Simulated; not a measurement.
P (black phosphorus): measured values beside static-lattice DFT from the program (plane waves, PAW), each functional on its own relaxed cell.

Basis and source of the measured values:
- V: temperature not stated; as given in S. Appalakondaiah, G. Vaitheeswaran, S. Lebègue et al., Physical Review B (2012), arXiv:1211.3512
- gap: temperature not stated; as given in arXiv:1807.05623

```json
[
 {"quantity": "V (Å³/atom)", "measured": "___", "LDA": "17.35", "PBE": "21.34", "PBE+D3(BJ)": "17.62", "PBEsol": "17.92", "r²SCAN": "20.71", "r²SCAN+D4": "19.71"},
 {"quantity": "gap (eV)", "measured": "___", "LDA": "0.00", "PBE": "0.14", "PBE+D3(BJ)": "0.00", "PBEsol": "0.00", "r²SCAN": "0.25", "r²SCAN+D4": "0.00"}
]
```

Q: Complete the blanks.

A: 
- V (Å³/atom), measured: 18.97
- gap (eV), measured: 0.35

Where the basis is not the static lattice, differences also hold thermal and zero-point effects, which the calculations leave out.

Weakly bound layers, chains or molecules computed without a dispersion correction, so cells and soft constants are ill determined: P, black phosphorus with LDA; P, black phosphorus with PBE; P, black phosphorus with PBEsol; P, black phosphorus with r²SCAN. All cells were relaxed under the symmetry of their starts (and spin orders); stability against distortions was not tested throughout.

Potentials: the earlier of the program's two PAW sets. The files were generated under PBE; for other functionals the program regenerates the frozen cores, and for LDA and PBEsol the local potential too.

The program is a plane-wave DFT code.
